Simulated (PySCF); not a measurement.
PySCF input (M06-L/def2-TZVPD):

```python
from pyscf import gto, scf, dft

mol = gto.M(
    atom='''
    N    -0.00356243    0.11201664    0.09548205
    H     0.80776927   -0.37468272   -0.32489897
    H    -0.78283228   -0.40943375   -0.34347535
    ''',
    basis='def2-tzvpd',
    charge=-1,
    spin=0,
    verbose=4,
)

mf = dft.RKS(mol, xc='m06l').density_fit(auxbasis='def2-universal-jkfit')
mf.grids.level = 4
mf.conv_tol = 1e-9
mf.max_cycle = 100
mf.max_memory = 1500
mf.kernel()
if not mf.converged:
    mf = mf.newton()
    mf.kernel(mf.make_rdm1())
mf.analyze()
```

Output:

```
PySCF version 2.14.0

[INPUT] verbose = 4
[INPUT] num. atoms = 3
[INPUT] num. electrons = 10
[INPUT] charge = -1
[INPUT] spin (= nelec alpha-beta = 2S) = 0
[INPUT] symmetry False subgroup None
[INPUT] Mole.unit = angstrom
[INPUT] Symbol           X                Y                Z      unit          X                Y                Z       unit  Magmom
[INPUT]  1 N     -0.003562430000   0.112016640000   0.095482050000 AA   -0.006732017038   0.211680770994   0.180434924312 Bohr   0.0
[INPUT]  2 H      0.807769270000  -0.374682720000  -0.324898970000 AA    1.526462692140  -0.708047724407  -0.613970071453 Bohr   0.0
[INPUT]  3 H     -0.782832280000  -0.409433750000  -0.343475350000 AA   -1.479338610669  -0.773717653654  -0.649074342039 Bohr   0.0

nuclear repulsion = 7.48843463845763
number of shells = 23
number of NR pGTOs = 74
number of NR cGTOs = 55
basis = def2-tzvpd
ecp = {}

******** <class 'pyscf.df.df_jk.DFRKS'> ********
method = DFRKS
initial guess = minao
damping factor = 0
level_shift factor = 0
DIIS = <class 'pyscf.scf.diis.CDIIS'>
diis_start_cycle = 1
diis_space = 8
diis_damp = 0
SCF conv_tol = 1e-09
SCF conv_tol_grad = None
SCF max_cycles = 100
direct_scf = False
XC library pyscf.dft.libxc version 7.1.2
    S. Lehtola, C. Steigemann, M. J. T. Oliveira, and M. A. L. Marques,  SoftwareX 7, 1–5 (2018)
XC functionals = m06l
    Y. Zhao and D. G. Truhlar,  J. Chem. Phys. 125, 194101 (2006)
    Y. Zhao and D. G. Truhlar,  J. Chem. Phys. 125, 194101 (2006)
    Y. Zhao and D. G. Truhlar,  Theor. Chem. Acc. 120, 215 (2008)
radial grids:
    Treutler-Ahlrichs [JCP 102, 346 (1995); DOI:10.1063/1.469408] (M4) radial grids

becke partition: Becke, JCP 88, 2547 (1988); DOI:10.1063/1.454033
pruning grids: <function nwchem_prune>
grids dens level: 4
symmetrized grids: False
atomic radii adjust function: <function treutler_atomic_radii_adjust>
small_rho_cutoff = 0
Set gradient conv threshold to 3.16228e-05
Initial guess from minao.
tot grids = 59296
init E= -55.7503679069289
  HOMO = -0.26170178248702  LUMO = 0.018163762865445  gap/eV = 7.61553
cycle= 1 E= -55.7281771419513  delta_E= 0.0222  |g|= 0.783  |ddm|=  1.1
  HOMO = 0.2571547743829  LUMO = 0.295963896716422  gap/eV = 1.05605
cycle= 2 E= -54.0267290139064  delta_E=  1.7  |g|= 2.05  |ddm|=  154
  HOMO = 0.065553897345616  LUMO = 0.192187323325641  gap/eV = 3.44587
cycle= 3 E= -55.8860427026836  delta_E= -1.86  |g|= 0.215  |ddm|=  154
  HOMO = 0.12138941046927  LUMO = 0.228323973142537  gap/eV = 2.90984
cycle= 4 E= -55.904258140848  delta_E= -0.0182  |g|= 0.0411  |ddm|= 0.658
  HOMO = 0.116157498691798  LUMO = 0.223735020098886  gap/eV = 2.92733
cycle= 5 E= -55.9049661978602  delta_E= -0.000708  |g|= 0.0214  |ddm|= 0.212
  HOMO = 0.112032243617485  LUMO = 0.220470494868252  gap/eV = 2.95076
cycle= 6 E= -55.9051145658415  delta_E= -0.000148  |g|= 0.0109  |ddm|= 0.0995
  HOMO = 0.10868759215392  LUMO = 0.218047425452831  gap/eV = 2.97583
cycle= 7 E= -55.9051402407808  delta_E= -2.57e-05  |g|= 0.0037  |ddm|= 0.0341
  HOMO = 0.108038040139085  LUMO = 0.217739994233774  gap/eV = 2.98514
cycle= 8 E= -55.9051434437745  delta_E= -3.2e-06  |g|= 0.000399  |ddm|= 0.0102
  HOMO = 0.10789930533894  LUMO = 0.217722485105305  gap/eV = 2.98844
cycle= 9 E= -55.9051434872978  delta_E= -4.35e-08  |g|= 0.000133  |ddm|= 0.00752
  HOMO = 0.10791638549383  LUMO = 0.217745871702384  gap/eV = 2.98861
cycle= 10 E= -55.9051434976915  delta_E= -1.04e-08  |g|= 8.26e-06  |ddm|= 0.00156
  HOMO = 0.107917994379555  LUMO = 0.217747397881212  gap/eV = 2.98861
cycle= 11 E= -55.9051434977158  delta_E= -2.42e-11  |g|= 7.8e-07  |ddm|= 6.51e-05
  HOMO = 0.10791804659619  LUMO = 0.217747539475461  gap/eV = 2.98861
Extra cycle  E= -55.9051434977159  delta_E= -1.49e-13  |g|= 9.74e-07  |ddm|= 4.73e-06
converged SCF energy = -55.9051434977159
**** SCF Summaries ****
Total Energy =                         -55.905143497715926
Nuclear Repulsion Energy =               7.488434638457633
One-electron Energy =                  -93.238323123896777
Two-electron Energy =                   29.844744987723221
Two-electron Coulomb Energy =           37.633912119605299
DFT Exchange-Correlation Energy =       -7.789167131882077
HOMO-LUMO gap [eV] =                     2.988612727118688
**** MO energy ****
MO #1   energy= -13.833261919325   occ= 2
MO #2   energy= -0.45488208681185  occ= 2
MO #3   energy= -0.0960977435111374 occ= 2
MO #4   energy= 0.0315258753855758 occ= 2
MO #5   energy= 0.10791804659619   occ= 2
MO #6   energy= 0.217747539475461  occ= 0
MO #7   energy= 0.297505763642452  occ= 0
MO #8   energy= 0.339882226878285  occ= 0
MO #9   energy= 0.349089092208306  occ= 0
MO #10  energy= 0.371485032781945  occ= 0
MO #11  energy= 0.389499089532258  occ= 0
MO #12  energy= 0.399159077852152  occ= 0
MO #13  energy= 0.427602998396995  occ= 0
MO #14  energy= 0.493339215749777  occ= 0
MO #15  energy= 0.524819345001952  occ= 0
MO #16  energy= 0.535006296631662  occ= 0
MO #17  energy= 0.578184580489395  occ= 0
MO #18  energy= 0.662771238504266  occ= 0
MO #19  energy= 0.66691580029541   occ= 0
MO #20  energy= 0.807913608909086  occ= 0
MO #21  energy= 0.851843838789875  occ= 0
MO #22  energy= 0.859877490687945  occ= 0
MO #23  energy= 0.865001597822048  occ= 0
MO #24  energy= 0.981471275586447  occ= 0
MO #25  energy= 1.0816789921988    occ= 0
MO #26  energy= 1.55505307578942   occ= 0
MO #27  energy= 1.56167302866003   occ= 0
MO #28  energy= 1.57385586160414   occ= 0
MO #29  energy= 1.68140905263571   occ= 0
MO #30  energy= 1.69487825156829   occ= 0
MO #31  energy= 2.13173232750991   occ= 0
MO #32  energy= 2.24768516563567   occ= 0
MO #33  energy= 2.28530804575868   occ= 0
MO #34  energy= 2.38660527450087   occ= 0
MO #35  energy= 2.53317328969672   occ= 0
MO #36  energy= 2.59954237541314   occ= 0
MO #37  energy= 2.72254976315582   occ= 0
MO #38  energy= 2.74934329872513   occ= 0
MO #39  energy= 3.02435009054631   occ= 0
MO #40  energy= 3.09150193172419   occ= 0
MO #41  energy= 3.48458746265206   occ= 0
MO #42  energy= 3.53402436135788   occ= 0
MO #43  energy= 4.3311512630576    occ= 0
MO #44  energy= 4.54637312342004   occ= 0
MO #45  energy= 4.68039887536111   occ= 0
MO #46  energy= 4.69169698896691   occ= 0
MO #47  energy= 4.74749067582332   occ= 0
MO #48  energy= 5.12169290185412   occ= 0
MO #49  energy= 5.14652858218734   occ= 0
MO #50  energy= 5.19601619080567   occ= 0
MO #51  energy= 5.23946892542263   occ= 0
MO #52  energy= 5.32440896514309   occ= 0
MO #53  energy= 5.88662205467138   occ= 0
MO #54  energy= 6.025882547173     occ= 0
MO #55  energy= 32.2229549177555   occ= 0
 ** Mulliken pop on meta-lowdin orthogonal AOs  **
 ** Mulliken pop  **
pop of  0 N 1s            1.99995
pop of  0 N 2s            1.61812
pop of  0 N 3s            0.01650
pop of  0 N 4s            0.00103
pop of  0 N 5s            0.00006
pop of  0 N 6s            0.00001
pop of  0 N 2px           1.12015
pop of  0 N 2py           1.58711
pop of  0 N 2pz           1.64656
pop of  0 N 3px           0.00055
pop of  0 N 3py           0.02908
pop of  0 N 3pz           0.03369
pop of  0 N 4px           0.00027
pop of  0 N 4py           0.00658
pop of  0 N 4pz           0.00706
pop of  0 N 3dxy          0.00101
pop of  0 N 3dyz          0.00269
pop of  0 N 3dz^2         0.00195
pop of  0 N 3dxz          0.00073
pop of  0 N 3dx2-y2       0.00128
pop of  0 N 4dxy          0.00004
pop of  0 N 4dyz          0.00029
pop of  0 N 4dz^2         0.00019
pop of  0 N 4dxz          0.00003
pop of  0 N 4dx2-y2       0.00008
pop of  0 N 5dxy          0.00000
pop of  0 N 5dyz          0.00018
pop of  0 N 5dz^2         0.00018
pop of  0 N 5dxz          0.00000
pop of  0 N 5dx2-y2       0.00018
pop of  0 N 4f-3          0.00036
pop of  0 N 4f-2          0.00002
pop of  0 N 4f-1          0.00017
pop of  0 N 4f+0          0.00024
pop of  0 N 4f+1          0.00002
pop of  0 N 4f+2          0.00024
pop of  0 N 4f+3          0.00002
pop of  1 H 1s            0.86501
pop of  1 H 2s            0.00246
pop of  1 H 3s            0.00222
pop of  1 H 2px           0.00032
pop of  1 H 2py           0.01927
pop of  1 H 2pz           0.02294
pop of  1 H 3px           0.00045
pop of  1 H 3py           0.02258
pop of  1 H 3pz           0.02643
pop of  2 H 1s            0.86501
pop of  2 H 2s            0.00246
pop of  2 H 3s            0.00222
pop of  2 H 2px           0.00043
pop of  2 H 2py           0.01919
pop of  2 H 2pz           0.02291
pop of  2 H 3px           0.00029
pop of  2 H 3py           0.02269
pop of  2 H 3pz           0.02648
 ** Mulliken atomic charges  **
charge of    0N =     -1.07663
charge of    1H =      0.03831
charge of    2H =      0.03831

WARN: System has nonzero charge -1; the dipole moment is origin-dependent.
Location of origin: [0. 0. 0.]

Dipole moment(X, Y, Z, Debye):  0.02701, -0.84903, -0.72366
```

Whether it binds its extra electron was not tested at this geometry.
